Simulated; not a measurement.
# CH2Al (quartet): one geometry, many settings at distance Al1–C2 = 1.702 Å

What do other methods and options give for CH2Al (quartet) at this geometry, and how long do they take?

Computed with an electronic-structure code, Gaussian basis. Level: the settings change from run to run.

18 further runs of the same task are left out: 15 that didn't finish, 3 set aside as unsound or not needed.

**1. What is computed**

The geometry derives from a PBE0/def2-TZVP stationary point (not a proven minimum). One bond is set to the value named and the two fragments are kept rigid.

4 atoms, charge 0, spin multiplicity 4.

Atoms are counted from 1 here; the program's logs count them from 0.

Bond lengths: Al1–C2 1.702 Å, Al1–H3 1.580 Å, Al1–H4 1.580 Å. Angles: C2–Al1–H3 117.7°, C2–Al1–H4 117.7°, H3–Al1–H4 124.6°.

**2. CCSDT on UHF/cc-pVDZ**

in.yaml reads:

```yaml
crystal:
  periodic: [false, false, false]
  atoms:
    - {symbol: Al, position_ang: [0.000000, 0.000000, 0.462362]}
    - {symbol: C, position_ang: [0.000000, 0.000000, -1.239638]}
    - {symbol: H, position_ang: [0.000000, 1.398998, 1.197336]}
    - {symbol: H, position_ang: [0.000000, -1.398998, 1.197336]}
basis:
  gaussian: {orbitals: cc-pVDZ}
magnetization: {spin_polarized: true, initial_magnetization: 3}
correlation: {method: ccsdt, electrons: valence}
output: {forces: true}
```

Started as:

```
> dft run in.yaml --threads 1 --pin off --events-out ev --progress --plain --max-ram 2393MiB
```

What it wrote:

```text
Functional definition: HF
  name "HF"
  cite "Fock, Z. Phys. 61, 126 (1930) doi:10.1007/BF01340294"
  parent pbe
  exchange = exact_x
  correlation = 0
791 factors; integrals over basis functions are off by at most 1.6e-7 eV
mean field evaluation 1: about -7639.2397 eV, gradient 8.7e0 eV
mean field evaluation 2: about -7639.2426 eV, gradient 8.7e0 eV
mean field evaluation 4: about -7640.5201 eV, gradient 1.6e0 eV
mean field evaluation 8: about -7640.5993 eV, gradient 3.2e-3 eV
mean field evaluation 16: about -7640.5946 eV, gradient 2.7e-1 eV
mean field -7640.59931065 eV, -280.7868456823 hartree, gradient 2.9e-6 eV, S^2 3.754964; 0 other end points of the search recorded, 0 dependent functions left out
6 core orbitals not correlated: weight in the atoms' cores, before any rotation towards them, 1.000 or more for the frozen orbitals, at most 0.000 for the correlated occupied ones
reference -7640.59931065 eV, -280.7868456823 hartree; 6, 3 occupied and 30, 33 virtual orbitals, 791 factors
second order -3.30423467 eV of doubles, -0.00000000 eV of singles
cycle   1  -3.94957403 eV  change   -6.5e-1 eV  update   6.4e-2
cycle   2  -4.26126811 eV  change   -3.1e-1 eV  update   3.0e-2
cycle   3  -4.30339599 eV  change   -4.2e-2 eV  update   1.5e-2
cycle   4  -4.31711484 eV  change   -1.4e-2 eV  update   8.0e-3
cycle   5  -4.31627087 eV  change    8.4e-4 eV  update   2.7e-3
cycle   6  -4.31586340 eV  change    4.1e-4 eV  update   1.3e-3
cycle   7  -4.31669159 eV  change   -8.3e-4 eV  update   6.2e-4
cycle   8  -4.31702745 eV  change   -3.4e-4 eV  update   2.8e-4
cycle   9  -4.31689243 eV  change    1.4e-4 eV  update   1.1e-4
cycle  10  -4.31687132 eV  change    2.1e-5 eV  update   3.7e-5
cycle  11  -4.31689215 eV  change   -2.1e-5 eV  update   1.7e-5
cycle  12  -4.31689116 eV  change    9.9e-7 eV  update   7.1e-6
cycle  13  -4.31689266 eV  change   -1.5e-6 eV  update   3.6e-6
cycle  14  -4.31688910 eV  change    3.6e-6 eV  update   1.7e-6
cycle  15  -4.31688789 eV  change    1.2e-6 eV  update   7.7e-7
cycle  16  -4.31688773 eV  change    1.6e-7 eV  update   3.5e-7
the calculation of the forces begins
Total energy: -7644.91619838 eV, -280.9454883802 hartree
Atom 0 at     0.000000     0.000000     0.462362 Å, force     0.000000    -0.000000     6.223232 eV/Å
Atom 1 at     0.000000     0.000000    -1.239638 Å, force    -0.000000     0.000000    -6.511306 eV/Å
Atom 2 at     0.000000     1.398998     1.197336 Å, force    -0.000000     0.066105     0.144037 eV/Å
Atom 3 at     0.000000    -1.398998     1.197336 Å, force     0.000000    -0.066105     0.144037 eV/Å
Dipole moment:     0.000000     0.000000     0.023360 e Å
```

It took 84 s on 1 thread of Arm Neoverse N1, shared host; peak memory 0.65 GiB.

From the report: ⟨S²⟩ of the determinant 3.755 (pure quartet: 3.75); correlation -4.3169 eV; T1 0.022; largest double amplitude 0.03.

**3. MRCISD+Q(relaxed)(3,7)/6-31G**

in.yaml, as its differences from that of step 2:

```diff
@@ -8,5 +8,4 @@
 basis:
-  gaussian: {orbitals: cc-pVDZ}
-magnetization: {spin_polarized: true, initial_magnetization: 3}
-correlation: {method: ccsdt, electrons: valence}
-output: {forces: true}
+  gaussian: {orbitals: 6-31G}
+magnetization: {spin_polarized: false, initial_magnetization: 3}
+correlation: {method: fic_mrcisd_q_relaxed, electrons: all, active_space: {window: {electrons: 3, orbitals: 7}}}
```

Same command.

What it wrote:

```text
Functional definition: HF
  name "HF"
  cite "Fock, Z. Phys. 61, 126 (1930) doi:10.1007/BF01340294"
  parent pbe
  exchange = exact_x
  correlation = 0
329 factors; integrals over basis functions are off by at most 1.5e-4 eV
mean field evaluation 1: about -7637.3867 eV, gradient 9.5e0 eV
mean field evaluation 2: about -7637.3916 eV, gradient 9.5e0 eV
mean field evaluation 4: about -7639.0652 eV, gradient 1.5e0 eV
mean field evaluation 8: about -7639.1052 eV, gradient 8.6e-4 eV
mean field -7639.10519201 eV, -280.7319378350 hartree, gradient 6.5e-6 eV, S^2 3.750000; 0 other end points of the search recorded, 0 dependent functions left out
reference -7639.10519201 eV, -280.7319378350 hartree; 12, 9 occupied and 14, 17 virtual orbitals, 329 factors
state -7639.39302789 eV, -280.7425156085 hartree
contracted CI cycle   1: correlation 0.00000000 eV, 0.0000000000 hartree, residual 1.10e1 eV
contracted CI cycle   2: correlation -1.96021130 eV, -0.0720364367 hartree, residual 2.53e0 eV
contracted CI cycle   3: correlation -2.07029814 eV, -0.0760820535 hartree, residual 7.89e-1 eV
contracted CI cycle   4: correlation -2.08299833 eV, -0.0765487767 hartree, residual 2.85e-1 eV
contracted CI cycle   5: correlation -2.08504119 eV, -0.0766238505 hartree, residual 1.34e-1 eV
contracted CI cycle   6: correlation -2.08541960 eV, -0.0766377567 hartree, residual 4.96e-2 eV
contracted CI cycle   7: correlation -2.08547171 eV, -0.0766396718 hartree, residual 1.61e-2 eV
contracted CI cycle   8: correlation -2.08547739 eV, -0.0766398804 hartree, residual 6.12e-3 eV
contracted CI cycle   9: correlation -2.08547813 eV, -0.0766399076 hartree, residual 2.14e-3 eV
state -7639.39302789 eV, -280.7425156085 hartree; corrected -7641.59643114 eV, -280.8234891845 hartree
WARN: 1 active orbitals are nearly empty or full. The corrections depend on them more than the energy does, and are more stable in an active space without them
Total energy: -7641.59643114 eV, -280.8234891845 hartree
```

It took 3.4 s on 1 thread of Arm Neoverse N1, shared host.

From the report: 12 determinants; active occupations 1.00, 1.00, 0.99, 0.01, 0.00, 0.00, 0.00. The report marks this result as in doubt.

**4. CCSDT on UHF/6-31G**

in.yaml, as its differences from that of step 3:

```diff
@@ -9,3 +9,4 @@
   gaussian: {orbitals: 6-31G}
-magnetization: {spin_polarized: false, initial_magnetization: 3}
-correlation: {method: fic_mrcisd_q_relaxed, electrons: all, active_space: {window: {electrons: 3, orbitals: 7}}}
+magnetization: {spin_polarized: true, initial_magnetization: 3}
+correlation: {method: ccsdt, electrons: outside_noble_gas}
+scf: {lower_state_search: off}
```

Launched as before.

What it wrote:

```text
Functional definition: HF
  name "HF"
  cite "Fock, Z. Phys. 61, 126 (1930) doi:10.1007/BF01340294"
  parent pbe
  exchange = exact_x
  correlation = 0
these checks for a lower state are left out or cut short: stability, starts, cluster_reference, orbital_swaps, neighbouring_geometries, increment
579 factors; integrals over basis functions are off by at most 2.0e-7 eV
mean field evaluation 1: about -7637.7749 eV, gradient 8.2e0 eV
mean field evaluation 2: about -7637.7805 eV, gradient 8.2e0 eV
mean field evaluation 4: about -7639.0812 eV, gradient 1.6e0 eV
mean field evaluation 8: about -7639.1522 eV, gradient 9.5e-4 eV
mean field -7639.15220455 eV, -280.7336655139 hartree, gradient 2.7e-6 eV, S^2 3.755485; 0 other end points of the search recorded, 0 dependent functions left out
6 core orbitals not correlated: weight in the atoms' cores, before any rotation towards them, 1.000 or more for the frozen orbitals, at most 0.000 for the correlated occupied ones
reference -7639.15220455 eV, -280.7336655139 hartree; 6, 3 occupied and 14, 17 virtual orbitals, 579 factors
second order -1.67292656 eV of doubles, -0.00000000 eV of singles
cycle   1  -2.05813556 eV  change   -3.9e-1 eV  update   5.8e-2
cycle   2  -2.28644823 eV  change   -2.3e-1 eV  update   2.8e-2
cycle   3  -2.31871764 eV  change   -3.2e-2 eV  update   1.2e-2
cycle   4  -2.32651514 eV  change   -7.8e-3 eV  update   6.0e-3
cycle   5  -2.32771813 eV  change   -1.2e-3 eV  update   2.4e-3
cycle   6  -2.32798518 eV  change   -2.7e-4 eV  update   9.4e-4
cycle   7  -2.32822655 eV  change   -2.4e-4 eV  update   4.6e-4
cycle   8  -2.32832548 eV  change   -9.9e-5 eV  update   1.7e-4
cycle   9  -2.32829656 eV  change    2.9e-5 eV  update   7.1e-5
cycle  10  -2.32828570 eV  change    1.1e-5 eV  update   2.9e-5
cycle  11  -2.32829441 eV  change   -8.7e-6 eV  update   1.4e-5
cycle  12  -2.32829541 eV  change   -1.0e-6 eV  update   5.4e-6
cycle  13  -2.32829436 eV  change    1.1e-6 eV  update   2.6e-6
cycle  14  -2.32829124 eV  change    3.1e-6 eV  update   1.1e-6
cycle  15  -2.32829052 eV  change    7.2e-7 eV  update   4.6e-7
Total energy: -7641.48049507 eV, -280.8192286122 hartree
Checks for a lower state left out: stability, starts, cluster_reference, orbital_swaps, neighbouring_geometries, increment
```

It took 2 s on 1 thread of Arm Neoverse N1, shared host.

From the report: ⟨S²⟩ of the determinant 3.755 (pure quartet: 3.75); correlation -2.3283 eV; T1 0.019; largest double amplitude 0.03.

**5. CASCI(5,8)/6-31G**

in.yaml, as its differences from that of step 4:

```diff
@@ -9,4 +9,3 @@
   gaussian: {orbitals: 6-31G}
-magnetization: {spin_polarized: true, initial_magnetization: 3}
-correlation: {method: ccsdt, electrons: outside_noble_gas}
-scf: {lower_state_search: off}
+magnetization: {spin_polarized: false, initial_magnetization: 3}
+correlation: {active_space: {window: {electrons: 5, orbitals: 8}, fixed_orbitals: true}}
```

Launched as before.

What it wrote:

```text
Functional definition: HF
  name "HF"
  cite "Fock, Z. Phys. 61, 126 (1930) doi:10.1007/BF01340294"
  parent pbe
  exchange = exact_x
  correlation = 0
329 factors; integrals over basis functions are off by at most 1.5e-4 eV
mean field evaluation 1: about -7637.3867 eV, gradient 9.5e0 eV
mean field evaluation 2: about -7637.3916 eV, gradient 9.5e0 eV
mean field evaluation 4: about -7639.0652 eV, gradient 1.5e0 eV
mean field evaluation 8: about -7639.1052 eV, gradient 8.6e-4 eV
mean field -7639.10519201 eV, -280.7319378350 hartree, gradient 6.5e-6 eV, S^2 3.750000; 0 other end points of the search recorded, 0 dependent functions left out
reference -7639.10519201 eV, -280.7319378350 hartree; 12, 9 occupied and 14, 17 virtual orbitals, 329 factors
state -7639.15157186 eV, -280.7336422630 hartree
Total energy: -7639.15157186 eV, -280.7336422630 hartree
```

Wall time 0.24 s (1 thread of Arm Neoverse N1, shared host).

From the report: 150 determinants; active occupations 2.00, 1.00, 1.00, 1.00, 0.00, 0.00, 0.00, 0.00.

**6. HF/def2-SVP**

in.yaml, as its differences from that of step 5:

```diff
@@ -8,4 +8,6 @@
 basis:
-  gaussian: {orbitals: 6-31G}
-magnetization: {spin_polarized: false, initial_magnetization: 3}
-correlation: {active_space: {window: {electrons: 5, orbitals: 8}, fixed_orbitals: true}}
+  gaussian: {orbitals: def2-SVP}
+magnetization: {spin_polarized: true, initial_magnetization: 3}
+hamiltonian: {xc: hf}
+accuracy: high
+output: {orbitals: {seedname: orbitals}}
```

Launched as before.

What it wrote:

```text
Functional definition: HF
  name "HF"
  cite "Fock, Z. Phys. 61, 126 (1930) doi:10.1007/BF01340294"
  parent pbe
  exchange = exact_x
  correlation = 0
843 factors; integrals over basis functions are off by at most 3.8e-9 eV
mean field evaluation 1: about -7636.2531 eV, gradient 8.8e0 eV
mean field evaluation 2: about -7636.2581 eV, gradient 8.8e0 eV
mean field evaluation 4: about -7637.5741 eV, gradient 1.6e0 eV
mean field evaluation 8: about -7637.6589 eV, gradient 3.4e-3 eV
mean field -7637.65891733 eV, -280.6787882209 hartree, gradient 8.4e-9 eV, S^2 3.755192; 0 other end points of the search recorded, 0 dependent functions left out
reference -7637.65891733 eV, -280.6787882209 hartree; 12, 9 occupied and 30, 33 virtual orbitals, 843 factors
Total energy: -7637.65891733 eV, -280.6787882209 hartree
```

Run time: 0.63 s. Hardware: 1 thread of Arm Neoverse N1, shared host.

From the report: ⟨S²⟩ of the determinant 3.755 (pure quartet: 3.75).

**7. CCSD on UHF/6-31G**

in.yaml, as its differences from that of step 6:

```diff
@@ -8,6 +8,7 @@
 basis:
-  gaussian: {orbitals: def2-SVP}
+  gaussian: {orbitals: 6-31G}
 magnetization: {spin_polarized: true, initial_magnetization: 3}
-hamiltonian: {xc: hf}
-accuracy: high
-output: {orbitals: {seedname: orbitals}}
+hamiltonian: {pseudopotentials: {relativity: none}}
+correlation: {method: ccsd, electrons: outside_noble_gas, diis_vectors: 1}
+scf: {lower_state_search: off}
+output: {forces: true}
```

Same command.

What it wrote:

```text
Functional definition: HF
  name "HF"
  cite "Fock, Z. Phys. 61, 126 (1930) doi:10.1007/BF01340294"
  parent pbe
  exchange = exact_x
  correlation = 0
these checks for a lower state are left out or cut short: starts, cluster_reference, orbital_swaps, neighbouring_geometries, increment
329 factors; integrals over basis functions are off by at most 1.5e-4 eV
mean field evaluation 1: about -7637.7751 eV, gradient 8.2e0 eV
mean field evaluation 2: about -7637.7804 eV, gradient 8.2e0 eV
mean field evaluation 4: about -7639.0810 eV, gradient 1.6e0 eV
mean field evaluation 8: about -7639.1519 eV, gradient 9.5e-4 eV
mean field -7639.15193330 eV, -280.7336555456 hartree, gradient 2.6e-6 eV, S^2 3.755485; 0 other end points of the search recorded, 0 dependent functions left out
6 core orbitals not correlated: weight in the atoms' cores, before any rotation towards them, 1.000 or more for the frozen orbitals, at most 0.000 for the correlated occupied ones
reference -7639.15193330 eV, -280.7336555456 hartree; 6, 3 occupied and 14, 17 virtual orbitals, 329 factors
second order -1.67290977 eV of doubles, -0.00000000 eV of singles
cycle   1  -2.05812446 eV  change   -3.9e-1 eV  update   5.5e-2
cycle   2  -2.25732128 eV  change   -2.0e-1 eV  update   2.6e-2
cycle   3  -2.27524287 eV  change   -1.8e-2 eV  update   9.2e-3
cycle   4  -2.27929169 eV  change   -4.0e-3 eV  update   4.7e-3
cycle   5  -2.27775735 eV  change    1.5e-3 eV  update   1.8e-3
cycle   6  -2.27642769 eV  change    1.3e-3 eV  update   7.5e-4
cycle   7  -2.27576222 eV  change    6.7e-4 eV  update   3.4e-4
cycle   8  -2.27544270 eV  change    3.2e-4 eV  update   1.9e-4
cycle   9  -2.27530943 eV  change    1.3e-4 eV  update   1.1e-4
cycle  10  -2.27526700 eV  change    4.2e-5 eV  update   5.9e-5
cycle  11  -2.27525466 eV  change    1.2e-5 eV  update   3.3e-5
cycle  12  -2.27525150 eV  change    3.2e-6 eV  update   1.8e-5
cycle  13  -2.27525081 eV  change    6.9e-7 eV  update   1.0e-5
cycle  14  -2.27525131 eV  change   -5.0e-7 eV  update   6.0e-6
cycle  15  -2.27525237 eV  change   -1.1e-6 eV  update   3.5e-6
cycle  16  -2.27525351 eV  change   -1.1e-6 eV  update   2.1e-6
the calculation of the forces begins
Total energy: -7641.42718680 eV, -280.8172695697 hartree
Atom 0 at     0.000000     0.000000     0.462362 Å, force    -0.000000    -0.000000     6.352195 eV/Å
Atom 1 at     0.000000     0.000000    -1.239638 Å, force     0.000000    -0.000000    -7.087948 eV/Å
Atom 2 at     0.000000     1.398998     1.197336 Å, force     0.000000     0.428900     0.367876 eV/Å
Atom 3 at     0.000000    -1.398998     1.197336 Å, force    -0.000000    -0.428900     0.367877 eV/Å
Dipole moment:     0.000000     0.000000     0.047094 e Å
Checks for a lower state left out: starts, cluster_reference, orbital_swaps, neighbouring_geometries, increment
```

Wall time 0.9 s (1 thread of Arm Neoverse N1, shared host).

From the report: ⟨S²⟩ of the determinant 3.755 (pure quartet: 3.75); correlation -2.2753 eV; T1 0.018; largest double amplitude 0.03.

**8. All runs side by side**


```tsv
level	correlated	functions	energy (eV)	from FCI (meV)	time
CCSDT on UHF/cc-pVDZ	valence	42	-7644.9162		84 s
MRCISD+Q(relaxed)(3,7)/6-31G †	all	26	-7641.5964		3.4 s
CCSDT on UHF/6-31G	outside noble gas	26	-7641.4805	1.1	2 s
CASCI(5,8)/6-31G		26	-7639.1516	2330.0	0.24 s
HF/def2-SVP		42	-7637.6589		0.63 s
CCSD on UHF/6-31G	outside noble gas	26	-7641.4272		0.9 s
```

**9. What came out**

```
quantity                       value
    runs                           6
quickest    CASCI(5,8)/6-31G, 0.24 s
 slowest  CCSDT on UHF/cc-pVDZ, 84 s
```

**Reading.** Total energies in different bases, with other cores or another treatment of relativity can't be set against each other. CCSDT on UHF/cc-pVDZ took 348 times as long as CASCI(5,8)/6-31G; the jobs differ in more than the method. Hartree-Fock, CASSCF and CASCI lack dynamic correlation by design.
